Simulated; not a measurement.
bcc Na, relaxed (plane waves) with several semilocal functionals. Each gives its own volume and its own bulk modulus:

| level | V0 (Å³/atom) | bulk modulus (GPa) | ln V0 | ln B0 |
|---|---|---|---|---|
| LDA | 33.284 | 9.1 | 3.5051 | 2.2083 |
| PBEsol | 36.279 | 7.9 | 3.5912 | 2.0669 |
| PBE | 36.964 | 7.8 | 3.6099 | 2.0541 |
| RPBE | 39.448 | 7.0 | 3.6750 | 1.9459 |

Problem. Fit a straight line to ln B0 against ln V0. What does it predict for r²SCAN, whose volume is 37.664 Å³/atom?

Solution. With x = ln V0 and y = ln B0: means 3.59530 and 2.06880; Σ(Δx Δy) = -0.0226, Σ(Δx²) = 0.0147, so the slope is -1.53. At x = 3.6287 the line gives y = 2.06880 + (-1.53) × (3.6287 − 3.59530) = 2.0177, or 7.5 GPa. The run with r²SCAN gives 7.7 GPa, about 2 % above the line. The rows used scatter about it by up to about 1 %, while the largest value lies 30 % above the smallest. For comparison, PBE's own equation of state has B′ = 3.7, the slope −d ln B/d ln V at a fixed functional.

Measured: 7.9 GPa (measured, 0 K value with the zero-point phonon effect removed, sources range from 7.6 to 7.9; as tabulated in Mejia-Rodriguez and Trickey (2018), arXiv:1807.09216).

The program's density-functional and Hartree–Fock values are scalar-relativistic unless marked +SOC, with PAW data made under PBE.

The program is a first-principles code.
